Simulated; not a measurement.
## YN: computed property card

YN (rock salt, Fm-3m), a = b = c = 4.882 Å, α = β = γ = 90.00°; the cell used has 2 atoms.

Space group Fm-3m (No. 225), rock salt; conventional cell a = b = c = 4.882 Å, α = β = γ = 90.00°.

Method: HSE06 in a plane-wave PAW code. Geometry: relaxed at this level of theory. Other levels are named where they apply.

**Cell and energy**

| Quantity | Result |
|---|---|
| Volume per atom | 14.54 Å³ |
| Density | 5.87 g/cm³ |

**Electronic structure**

| Item | Result |
|---|---|
| Band gap | 1.08 eV (indirect) |
| Valence-band maximum | at Γ |
| Conduction-band minimum | at X (3 equivalent valleys) |
| Smallest direct gap on the standard path | 1.54 eV |
| Gap with spin–orbit coupling | 1.06 eV (at the special points and the edges found without it) |

**Mechanics**

| Quantity | Result |
|---|---|
| Bulk modulus (Birch–Murnaghan fit) | 172 GPa |
| Pressure derivative B′ | 4.2 |

**Charges**

| Quantity | Result |
|---|---|
| Bader charges | Y +1.99, N -1.99 e |

Measured values beside these (the calculation is for a static lattice, so differences also hold thermal and zero-point effects unless the basis says static lattice):

| quantity | measured | HSE06 | basis and source |
|---|---|---|---|
| a (Å) | 4.877 | 4.882 | temperature not stated; as given in G. Soto, M.G. Moreno-Armenta, A. Reyes-Serrato, Computational Materials Science (2007), arXiv:cond-mat/0703568 |

Symmetry was held in the HSE06 relaxation. No spin polarisation was allowed. The hybrid was solved on a coarse mesh, the path and, where they were found, the r²SCAN edge points; its band edges are the extreme levels among these. Spin–orbit coupling is left out wherever it is not named.

Potentials: the later of the program's two PAW sets.
